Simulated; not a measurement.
# AlNH (doublet): from Hartree-Fock to the top rungs at distance Al1–N2 = 3.230 Å, cc-pVDZ

Aim: climb from Hartree-Fock through coupled cluster and multireference methods for AlNH (doublet) at one geometry and basis, and see what each rung misses.

Method: cc-pVDZ, core rule «outside noble gas», up to 6 orbitals frozen; program: unnamed code, Gaussian basis.

To be run: UHF; CCSD(T) on ROHF; CCSD(T) on UHF; BCCD(T) on ROHF; CISD; CCSDT(Q) on ROHF; CCSDT(Q) on UHF; CASSCF and MRCISD+Q, 3 electrons in 3 orbitals; CASSCF and NEVPT2, 3 electrons in 3 orbitals.

9 further runs of the same task are left out: 8 for a known fault of the program, 1 that didn't finish.

## Step 1: The system

The geometry derives from a PBE0/def2-TZVP stationary point (not a proven minimum). One bond is set to the value named and the two fragments are kept rigid.

3 atoms, charge 0, spin multiplicity 2.

Atoms are counted from 1 here; the program's logs count them from 0.

Bond lengths: Al1–H3 1.580 Å.

In the tables R marks a restricted open-shell determinant and U an unrestricted one; 'pair' is the active space of 3 electrons in 3 orbitals; energies count from the table's Hartree-Fock row.

## Step 2: UHF

Contents of in.yaml:

```yaml
crystal:
  periodic: [false, false, false]
  atoms:
    - {symbol: Al, position_ang: [0.000000, 0.000000, 0.549968]}
    - {symbol: N, position_ang: [0.000000, 0.000000, -2.680032]}
    - {symbol: H, position_ang: [0.000000, 0.000000, 2.130063]}
basis:
  gaussian: {orbitals: cc-pVDZ}
magnetization: {spin_polarized: true, initial_magnetization: 1}
hamiltonian: {xc: hf}
output: {orbitals: {seedname: orbitals}}
```

On the command line:

```bash
$ dft run in.yaml --threads 1 --pin off --events-out ev --progress --plain --max-ram 8192MiB --backend cpu
```

Log:

```text
Functional definition: HF
  name "HF"
  cite "Fock, Z. Phys. 61, 126 (1930) doi:10.1007/BF01340294"
  parent pbe
  exchange = exact_x
  correlation = 0
360 factors; integrals over basis functions are off by at most 1.1e-3 eV
mean field evaluation 1: about -8062.4335 eV, gradient 3.0e1 eV
mean field evaluation 2: about -8062.4405 eV, gradient 3.0e1 eV
mean field evaluation 4: about -8067.2963 eV, gradient 2.3e1 eV
mean field evaluation 8: about -8073.1214 eV, gradient 1.6e0 eV
mean field evaluation 16: about -8073.9132 eV, gradient 3.1e-1 eV
mean field evaluation 32: about -8073.9213 eV, gradient 7.6e-2 eV
mean field evaluation 64: about -8076.4100 eV, gradient 2.7e-3 eV
mean field evaluation 96: about -8075.7412 eV, gradient 1.8e0 eV
mean field evaluation 128: about -8071.9632 eV, gradient 1.3e1 eV
mean field evaluation 160: about -8073.6848 eV, gradient 4.6e-1 eV
mean field evaluation 192: about -8073.5044 eV, gradient 1.3e0 eV
mean field evaluation 224: about -8067.3140 eV, gradient 2.3e1 eV
mean field evaluation 256: about -8075.1975 eV, gradient 9.0e0 eV
mean field evaluation 288: about -8070.0828 eV, gradient 1.1e1 eV
mean field evaluation 320: about -8062.3781 eV, gradient 1.8e1 eV
mean field evaluation 352: about -8074.7512 eV, gradient 5.7e-1 eV
mean field -8076.41003824 eV, -296.8025945179 hartree, gradient 2.9e-6 eV, S^2 2.712960; 15 other end points of the search recorded, 0 dependent functions left out
reference -8076.41003824 eV, -296.8025945179 hartree; 11, 10 occupied and 26, 27 virtual orbitals, 360 factors
Total energy: -8076.41003824 eV, -296.8025945179 hartree
```

Run time: 1.8 s. Hardware: 1 thread of AMD EPYC 7R13, shared host.

From the report: ⟨S²⟩ of the determinant 2.713 (pure doublet: 0.75). The determinant is far from a pure spin state, so its energy mixes those of several spin states (harmless only where they are near-degenerate, as at dissociation).

## Step 3: CCSD(T) on ROHF

Edit in.yaml of step 2 so:

```diff
@@ -8,4 +8,3 @@
   gaussian: {orbitals: cc-pVDZ}
-magnetization: {spin_polarized: true, initial_magnetization: 1}
-hamiltonian: {xc: hf}
-output: {orbitals: {seedname: orbitals}}
+magnetization: {spin_polarized: false, initial_magnetization: 1}
+correlation: {method: ccsd_t, electrons: outside_noble_gas}
```

The command is unchanged.

Log, shortened:

```text
Functional definition: HF
  name "HF"
  cite "Fock, Z. Phys. 61, 126 (1930) doi:10.1007/BF01340294"
  parent pbe
[...]
360 factors; integrals over basis functions are off by at most 1.1e-3 eV
[...]
mean field -8073.82371316 eV, -296.7075488243 hartree, gradient 1.8e-6 eV, S^2 0.750000; 17 other end points of the search recorded, 0 dependent functions left out
[...]
determinant -8073.82371316 eV, -296.7075488243 hartree, with singles and doubles -8078.94572760 eV, -296.8957793832 hartree
determinant -8073.48131993 eV, -296.6949661054 hartree, with singles and doubles -8078.64785195 eV, -296.8848326550 hartree
determinant -8073.25822738 eV, -296.6867676051 hartree, with singles and doubles -8078.42370244 eV, -296.8765953123 hartree
determinant -8069.69915793 eV, -296.5559742153 hartree, with singles and doubles -8076.75046406 eV, -296.8151049362 hartree
[...]
determinant -8073.48131993 eV, -296.6949661054 hartree, with singles and doubles -8078.76381424 eV, -296.8890941907 hartree
determinant -8073.25822738 eV, -296.6867676051 hartree, with singles and doubles -8078.68269072 eV, -296.8861129560 hartree
[...]
unrestricted determinant -8076.41003824 eV, -296.8025945179 hartree, S^2 2.7130
6 core orbitals not correlated: weight in the atoms' cores, before any rotation towards them, 1.000 or more for the frozen orbitals, at most 0.000 for the correlated occupied ones
reference -8073.82371316 eV, -296.7075488243 hartree; 5, 4 occupied and 26, 27 virtual orbitals, 360 factors
second order -3.80162479 eV of doubles, -0.06983527 eV of singles
cycle   1  -5.27420425 eV  change   -2.3e-6 eV  update   5.7e-6
[...]
cycle   8  -5.27422620 eV  change   -1.2e-6 eV  update   1.2e-6
perturbative correction -0.38072504 eV, -0.0139913870 hartree
WARN: the results are in doubt because among natural orbitals the method converges to other amplitudes
Total energy: -8079.47866440 eV, -296.9153644492 hartree
In doubt: among natural orbitals the method converges to other amplitudes
```

It took 8.5 s on 1 thread of AMD EPYC 7R13, shared host.

From the report: correlation -5.6550 eV; T1 0.062; largest double amplitude 0.38. The program marks this result as in doubt; its last lines say why.

## Step 4: CCSD(T) on UHF

Edit in.yaml of step 3 so:

```diff
@@ -8,3 +8,3 @@
   gaussian: {orbitals: cc-pVDZ}
-magnetization: {spin_polarized: false, initial_magnetization: 1}
+magnetization: {spin_polarized: true, initial_magnetization: 1}
 correlation: {method: ccsd_t, electrons: outside_noble_gas}
```

Same command.

Log, shortened:

```text
Functional definition: HF
  name "HF"
  cite "Fock, Z. Phys. 61, 126 (1930) doi:10.1007/BF01340294"
  parent pbe
[...]
360 factors; integrals over basis functions are off by at most 1.1e-3 eV
[...]
mean field -8076.41003824 eV, -296.8025945179 hartree, gradient 2.9e-6 eV, S^2 2.712960; 30 other end points of the search recorded, 0 dependent functions left out
determinant -8076.41003824 eV, -296.8025945179 hartree, with singles and doubles -8080.17754012 eV, -296.9410476585 hartree
determinant -8075.77756607 eV, -296.7793515945 hartree, with singles and doubles -8080.46046040 eV, -296.9514447867 hartree
determinant -8075.72483652 eV, -296.7774138192 hartree, with singles and doubles -8080.50304934 eV, -296.9530099017 hartree
determinant -8075.71627426 eV, -296.7770991619 hartree, with singles and doubles -8080.60082649 eV, -296.9566031457 hartree
[...]
determinant -8073.43574898 eV, -296.6932914036 hartree, with singles and doubles -8078.65012028 eV, -296.8849160147 hartree
determinant -8073.41873619 eV, -296.6926661954 hartree, with singles and doubles -8078.64505755 eV, -296.8847299625 hartree
determinant -8073.35258105 eV, -296.6902350386 hartree, with singles and doubles -8078.67012585 eV, -296.8856512058 hartree
determinant -8073.07718295 eV, -296.6801143453 hartree, with singles and doubles -8080.06862463 eV, -296.9370450879 hartree
6 core orbitals not correlated: weight in the atoms' cores, before any rotation towards them, 1.000 or more for the frozen orbitals, at most 0.000 for the correlated occupied ones
reference -8076.41003824 eV, -296.8025945179 hartree; 5, 4 occupied and 26, 27 virtual orbitals, 360 factors
second order -2.92447435 eV of doubles, -0.00000000 eV of singles
cycle   1  -3.77177226 eV  change   -4.4e-7 eV  update   5.3e-6
perturbative correction -0.05484309 eV, -0.0020154465 hartree
Total energy: -8080.23665359 eV, -296.9432200383 hartree
```

It took 28 s on 1 thread of AMD EPYC 7R13, shared host.

From the report: ⟨S²⟩ of the determinant 2.713 (pure doublet: 0.75); correlation -3.8266 eV; T1 0.021; largest double amplitude 0.05. The determinant is far from a pure spin state, so its energy mixes those of several spin states (harmless only where they are near-degenerate, as at dissociation).

## Step 5: BCCD(T) on ROHF

Edit in.yaml of step 4 so:

```diff
@@ -8,3 +8,3 @@
   gaussian: {orbitals: cc-pVDZ}
-magnetization: {spin_polarized: true, initial_magnetization: 1}
-correlation: {method: ccsd_t, electrons: outside_noble_gas}
+magnetization: {spin_polarized: false, initial_magnetization: 1}
+correlation: {method: bccd_t, electrons: outside_noble_gas}
```

Launched as before.

Log:

```text
Functional definition: HF
  name "HF"
  cite "Fock, Z. Phys. 61, 126 (1930) doi:10.1007/BF01340294"
  parent pbe
  exchange = exact_x
  correlation = 0
360 factors; integrals over basis functions are off by at most 1.1e-3 eV
mean field evaluation 1: about -8061.7132 eV, gradient 4.2e1 eV
mean field evaluation 2: about -8061.7191 eV, gradient 4.2e1 eV
mean field evaluation 4: about -8064.4988 eV, gradient 3.8e1 eV
mean field evaluation 8: about -8073.7036 eV, gradient 3.4e0 eV
mean field evaluation 16: about -8073.8237 eV, gradient 2.0e-3 eV
mean field evaluation 32: about -8069.6989 eV, gradient 2.3e-1 eV
mean field evaluation 64: about -8073.2582 eV, gradient 3.1e-4 eV
mean field evaluation 96: about -8073.5120 eV, gradient 3.1e-1 eV
mean field evaluation 128: about -8073.4813 eV, gradient 5.5e-3 eV
mean field evaluation 160: about -8073.1940 eV, gradient 3.0e0 eV
mean field evaluation 192: about -8070.2814 eV, gradient 9.2e0 eV
mean field evaluation 224: about -8069.5819 eV, gradient 1.2e0 eV
mean field evaluation 256: about -8073.2477 eV, gradient 5.3e0 eV
mean field evaluation 288: about -8072.8957 eV, gradient 9.4e0 eV
mean field evaluation 320: about -8073.4813 eV, gradient 1.4e-3 eV
mean field evaluation 352: about -8064.5430 eV, gradient 1.7e1 eV
mean field evaluation 384: about -8073.4579 eV, gradient 1.3e0 eV
mean field evaluation 416: about -8067.1701 eV, gradient 2.4e1 eV
mean field evaluation 448: about -8073.8237 eV, gradient 2.7e-4 eV
mean field evaluation 480: about -8069.6992 eV, gradient 1.6e-2 eV
mean field evaluation 512: about -8066.9082 eV, gradient 1.4e0 eV
mean field evaluation 544: about -8067.1407 eV, gradient 9.6e-1 eV
mean field evaluation 576: about -8067.5694 eV, gradient 2.3e-1 eV
mean field evaluation 608: about -8066.0924 eV, gradient 3.5e-2 eV
mean field evaluation 640: about -8064.4440 eV, gradient 8.6e-3 eV
mean field evaluation 672: about -8073.4542 eV, gradient 3.2e-1 eV
mean field evaluation 704: about -8073.4813 eV, gradient 8.8e-4 eV
mean field evaluation 736: about -8073.2582 eV, gradient 3.6e-3 eV
mean field evaluation 768: about -8067.0715 eV, gradient 3.0e1 eV
mean field evaluation 800: about -8073.2574 eV, gradient 2.5e-1 eV
mean field evaluation 832: about -8073.4813 eV, gradient 6.1e-4 eV
mean field evaluation 864: about -8067.5597 eV, gradient 6.2e-1 eV
mean field evaluation 896: about -8069.4890 eV, gradient 2.0e-4 eV
mean field -8073.82371316 eV, -296.7075488243 hartree, gradient 1.8e-6 eV, S^2 0.750000; 17 other end points of the search recorded, 0 dependent functions left out
[... 10 lines left out ...]
determinant -8073.82371316 eV, -296.7075488243 hartree, with singles and doubles -8078.94572760 eV, -296.8957793832 hartree
determinant -8073.48131993 eV, -296.6949661054 hartree, with singles and doubles -8078.64785195 eV, -296.8848326550 hartree
determinant -8073.25822738 eV, -296.6867676051 hartree, with singles and doubles -8078.42370244 eV, -296.8765953123 hartree
determinant -8069.69915793 eV, -296.5559742153 hartree, with singles and doubles -8076.75046406 eV, -296.8151049362 hartree
determinant -8073.82371316 eV, -296.7075488243 hartree, with singles and doubles -8079.09791513 eV, -296.9013721719 hartree
determinant -8073.48131993 eV, -296.6949661054 hartree, with singles and doubles -8078.76381424 eV, -296.8890941907 hartree
determinant -8073.25822738 eV, -296.6867676051 hartree, with singles and doubles -8078.68269072 eV, -296.8861129560 hartree
[... 1 line left out ...]
unrestricted determinant -8076.41003824 eV, -296.8025945179 hartree, S^2 2.7130
6 core orbitals not correlated: weight in the atoms' cores, before any rotation towards them, 1.000 or more for the frozen orbitals, at most 0.000 for the correlated occupied ones
[... 1 line left out ...]
second order -3.80162479 eV of doubles, -0.06983527 eV of singles
[... 316 lines left out ...]
the amplitudes didn't converge, or were refused; trying again from first-order amplitudes
[... 336 lines left out ...]
Error: not converged in 300 cycles: update norm 4.238e-2, energy change 1.628e-1 eV, smallest ratio of the change in the update to the step in singles and doubles: 1.4e-2
```

Run time: 20 s. Hardware: 1 thread of AMD EPYC 7R13, shared host.

The run did not converge; it gives no energy for the table.

## Step 6: CISD

Edit in.yaml of step 5 so:

```diff
@@ -9,2 +9,2 @@
 magnetization: {spin_polarized: false, initial_magnetization: 1}
-correlation: {method: bccd_t, electrons: outside_noble_gas}
+correlation: {active_space: {ras: {orbitals: [4, 1, 26], electrons: 9, max_holes: 2, max_particles: 2}, fixed_orbitals: true}}
```

Same command.

Log, shortened:

```text
Functional definition: HF
  name "HF"
  cite "Fock, Z. Phys. 61, 126 (1930) doi:10.1007/BF01340294"
  parent pbe
[...]
360 factors; integrals over basis functions are off by at most 1.1e-3 eV
[...]
mean field -8073.82371316 eV, -296.7075488243 hartree, gradient 1.8e-6 eV, S^2 0.750000; 17 other end points of the search recorded, 0 dependent functions left out
reference -8073.82371316 eV, -296.7075488243 hartree; 11, 10 occupied and 26, 27 virtual orbitals, 360 factors
state -8078.56604931 eV, -296.8818264634 hartree
Total energy: -8078.56604931 eV, -296.8818264634 hartree
```

Run time: 2.6 s. Hardware: 1 thread of AMD EPYC 7R13, shared host.

From the report: 8,097 determinants.

## Step 7: CCSDT(Q) on ROHF

Edit in.yaml of step 6 so:

```diff
@@ -9,2 +9,2 @@
 magnetization: {spin_polarized: false, initial_magnetization: 1}
-correlation: {active_space: {ras: {orbitals: [4, 1, 26], electrons: 9, max_holes: 2, max_particles: 2}, fixed_orbitals: true}}
+correlation: {method: ccsdt_q, electrons: outside_noble_gas}
```

The command is unchanged.

Log:

```text
Functional definition: HF
  name "HF"
  cite "Fock, Z. Phys. 61, 126 (1930) doi:10.1007/BF01340294"
  parent pbe
  exchange = exact_x
  correlation = 0
654 factors; integrals over basis functions are off by at most 1.4e-7 eV
mean field evaluation 1: about -8061.7133 eV, gradient 4.2e1 eV
mean field evaluation 2: about -8061.7192 eV, gradient 4.2e1 eV
mean field evaluation 4: about -8064.4990 eV, gradient 3.8e1 eV
mean field evaluation 8: about -8073.7037 eV, gradient 3.4e0 eV
mean field evaluation 16: about -8073.8238 eV, gradient 2.1e-3 eV
mean field evaluation 32: about -8069.6990 eV, gradient 2.3e-1 eV
mean field evaluation 64: about -8073.2583 eV, gradient 3.1e-4 eV
mean field evaluation 96: about -8073.5120 eV, gradient 3.1e-1 eV
mean field evaluation 128: about -8073.8222 eV, gradient 1.5e-1 eV
mean field evaluation 160: about -8073.4814 eV, gradient 3.3e-3 eV
mean field evaluation 192: about -8064.5805 eV, gradient 1.7e1 eV
mean field evaluation 224: about -8067.0842 eV, gradient 3.6e0 eV
mean field evaluation 256: about -8073.4814 eV, gradient 8.8e-6 eV
mean field evaluation 288: about -8073.8212 eV, gradient 4.5e-1 eV
mean field evaluation 320: about -8073.4814 eV, gradient 8.5e-4 eV
mean field evaluation 352: about -8073.2583 eV, gradient 1.4e-2 eV
mean field evaluation 384: about -8073.4531 eV, gradient 1.2e0 eV
mean field evaluation 416: about -8073.8238 eV, gradient 5.0e-3 eV
mean field evaluation 448: about -8069.2185 eV, gradient 9.8e0 eV
mean field evaluation 480: about -8069.6992 eV, gradient 1.6e-3 eV
mean field evaluation 512: about -8066.4108 eV, gradient 5.9e0 eV
mean field evaluation 544: about -8067.0903 eV, gradient 2.7e0 eV
mean field evaluation 576: about -8067.5695 eV, gradient 2.3e-1 eV
mean field evaluation 608: about -8066.0925 eV, gradient 3.6e-2 eV
mean field evaluation 640: about -8064.4439 eV, gradient 7.1e-2 eV
mean field evaluation 672: about -8071.3621 eV, gradient 2.4e1 eV
mean field evaluation 704: about -8073.8234 eV, gradient 1.4e-1 eV
mean field evaluation 736: about -8062.5334 eV, gradient 3.4e1 eV
mean field evaluation 768: about -8069.5961 eV, gradient 8.1e0 eV
mean field evaluation 800: about -8073.6781 eV, gradient 3.1e0 eV
mean field evaluation 832: about -8069.1290 eV, gradient 4.6e0 eV
mean field evaluation 864: about -8067.5704 eV, gradient 5.5e-3 eV
mean field evaluation 896: about -8069.6025 eV, gradient 1.5e-1 eV
mean field -8073.82377080 eV, -296.7075509427 hartree, gradient 1.8e-6 eV, S^2 0.750000; 16 other end points of the search recorded, 0 dependent functions left out
[... 10 lines left out ...]
determinant -8073.82377080 eV, -296.7075509427 hartree, with singles and doubles -8078.94579689 eV, -296.8957819295 hartree
determinant -8073.48137115 eV, -296.6949679877 hartree, with singles and doubles -8078.64789353 eV, -296.8848341831 hartree
determinant -8073.25826733 eV, -296.6867690735 hartree, with singles and doubles -8078.42374635 eV, -296.8765969262 hartree
determinant -8069.69921258 eV, -296.5559762238 hartree, with singles and doubles -8076.75053223 eV, -296.8151074415 hartree
determinant -8073.82377080 eV, -296.7075509427 hartree, with singles and doubles -8079.09795942 eV, -296.9013737994 hartree
determinant -8073.48137115 eV, -296.6949679877 hartree, with singles and doubles -8078.76388205 eV, -296.8890966824 hartree
determinant -8073.25826733 eV, -296.6867690735 hartree, with singles and doubles -8078.68272112 eV, -296.8861140734 hartree
unrestricted determinant -8076.41006785 eV, -296.8025956061 hartree, S^2 2.7130
6 core orbitals not correlated: weight in the atoms' cores, before any rotation towards them, 1.000 or more for the frozen orbitals, at most 0.000 for the correlated occupied ones
[... 1 line left out ...]
second order -3.80165931 eV of doubles, -0.06983514 eV of singles
[... 378 lines left out ...]
the amplitudes didn't converge, or were refused; trying again from the screening CCSD amplitudes
[... 241 lines left out ...]
Error: SIGTERM received: run cancelled behind 1236 evaluations of the mean field
```

Run time: 2.7 min. Hardware: 1 thread of AMD EPYC 7R13, shared host.

The run was cut at its time limit; it gives no energy for the table.

## Step 8: CCSDT(Q) on UHF

Edit in.yaml of step 7 so:

```diff
@@ -8,3 +8,3 @@
   gaussian: {orbitals: cc-pVDZ}
-magnetization: {spin_polarized: false, initial_magnetization: 1}
+magnetization: {spin_polarized: true, initial_magnetization: 1}
 correlation: {method: ccsdt_q, electrons: outside_noble_gas}
```

Launched as before.

Log, shortened:

```text
Functional definition: HF
  name "HF"
  cite "Fock, Z. Phys. 61, 126 (1930) doi:10.1007/BF01340294"
  parent pbe
[...]
654 factors; integrals over basis functions are off by at most 1.4e-7 eV
[...]
mean field -8076.41006785 eV, -296.8025956061 hartree, gradient 3.0e-6 eV, S^2 2.712961; 31 other end points of the search recorded, 0 dependent functions left out
determinant -8076.41006785 eV, -296.8025956061 hartree, with singles and doubles -8080.17755864 eV, -296.9410483388 hartree
determinant -8075.77761538 eV, -296.7793534067 hartree, with singles and doubles -8080.46052341 eV, -296.9514471025 hartree
determinant -8075.72489144 eV, -296.7774158374 hartree, with singles and doubles -8080.50312096 eV, -296.9530125337 hartree
determinant -8075.71632508 eV, -296.7771010294 hartree, with singles and doubles -8080.60088875 eV, -296.9566054334 hartree
[...]
determinant -8073.41878753 eV, -296.6926680821 hartree, with singles and doubles -8078.64520455 eV, -296.8847353647 hartree
determinant -8073.35262107 eV, -296.6902365095 hartree, with singles and doubles -8078.67011533 eV, -296.8856508191 hartree
determinant -8073.07722733 eV, -296.6801159763 hartree, with singles and doubles -8080.06864632 eV, -296.9370458852 hartree
6 core orbitals not correlated: weight in the atoms' cores, before any rotation towards them, 1.000 or more for the frozen orbitals, at most 0.000 for the correlated occupied ones
reference -8076.41006785 eV, -296.8025956061 hartree; 5, 4 occupied and 26, 27 virtual orbitals, 654 factors
second order -2.92448071 eV of doubles, -0.00000000 eV of singles
cycle   1  -3.51840970 eV  change   -5.9e-1 eV  update   6.1e-2
[...]
cycle  77  -3.88220509 eV  change   -3.2e-7 eV  update   4.3e-7
perturbative correction -0.01175084 eV, -0.0004318354 hartree
Total energy: -8080.30402378 eV, -296.9456958471 hartree
```

Run time: 58 s. Hardware: 1 thread of AMD EPYC 7R13, shared host.

From the report: ⟨S²⟩ of the determinant 2.713 (pure doublet: 0.75); correlation -3.8940 eV; T1 0.034; largest double amplitude 0.16. The determinant is far from a pure spin state, so its energy mixes those of several spin states (harmless only where they are near-degenerate, as at dissociation).

[end of part 1 of 2]
